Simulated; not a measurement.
According to plane-wave PAW r²SCAN, YN in the rock salt structure (Fm-3m) relaxes to a = 4.896 Å. Y has 6 nearest neighbours from 2.45 Å (octahedral); N has 6 nearest neighbours from 2.45 Å (octahedral). Against the elements it lies at -1.97 eV/atom, with no fitted shifts.

The Kohn–Sham gap is 0.58 eV (indirect). The valence maximum lies at Γ and the conduction minimum at X (3 equivalent valleys). The electron mass is 0.15, 0.15, 1.3 mₑ (principal values).

An equation-of-state fit gives a bulk modulus of 169 GPa.

Measured, for comparison: a (Å) 4.877 [temperature not stated; as given in G. Soto, M.G. Moreno-Armenta, A. Reyes-Serrato, Computational Materials Science (2007), arXiv:cond-mat/0703568] against 4.896; ΔH_f (eV/atom) -1.55 [room temperature; 298 K; as given in Rico Friedrich, Stefano Curtarolo, The Journal of Chemical Physics (2024), arXiv:2310.18187] against -1.97. The calculation is for a static lattice.

The cell was relaxed with r²SCAN under the symmetry of its start. No spin polarisation was allowed. The references are the lowest solids computed at this level, not always the standard phases (solids in place of the gases). Spin–orbit coupling is left out wherever it is not named.

Potentials: the later of the program's two PAW sets.
